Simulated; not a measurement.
Ti: computed property card

Ti:
```cif
data_Ti2
_chemical_formula_sum 'Ti2'
_space_group_name_H-M_alt 'P 1'
_space_group_IT_number 1
_cell_length_a 2.93934
_cell_length_b 2.93934
_cell_length_c 4.64815
_cell_angle_alpha 90.000
_cell_angle_beta 90.000
_cell_angle_gamma 120.000
loop_
_space_group_symop_operation_xyz
  'x, y, z'
loop_
_atom_site_label
_atom_site_type_symbol
_atom_site_fract_x
_atom_site_fract_y
_atom_site_fract_z
_atom_site_occupancy
Ti1 Ti 0.33333 0.66667 0.75000 1
Ti2 Ti 0.66667 0.33333 0.25000 1
```

Space group P6_3/mmc (No. 194), hcp (Mg type); conventional cell a = b = 2.939 Å, c = 4.648 Å, α = β = 90.00°, γ = 120.00°.

Method: DFT-PBE with PAW potentials. The cell and atoms are relaxed at this level. Other levels are named where they apply.

### Cell and energy

- Volume per atom = 17.39 Å³
- Density = 4.57 g/cm³

### Electronic structure

* **Electronic character**: metallic (no gap)
* **Density of states at the Fermi level**: 0.92 states/eV per atom (mean over ±0.08 eV)

Measured values beside these (the calculation is for a static lattice, so differences also hold thermal and zero-point effects unless the basis says static lattice):

| quantity | measured | PBE | basis and source |
|---|---|---|---|
| V (Å³/atom) | 17.50 | 17.39 | static lattice; 0 K; as given in K. Lejaeghere, V. Van Speybroeck, G. Van Oost et al., Critical reviews in solid state and materials sciences (2013), arXiv:1204.2733 |

Symmetry was held in the PBE relaxation. No spin polarisation was allowed. Axis ratios of metals converge slowly with the k-mesh, so a and c are less sure than the volume.

Potentials: the later of the program's two PAW sets.
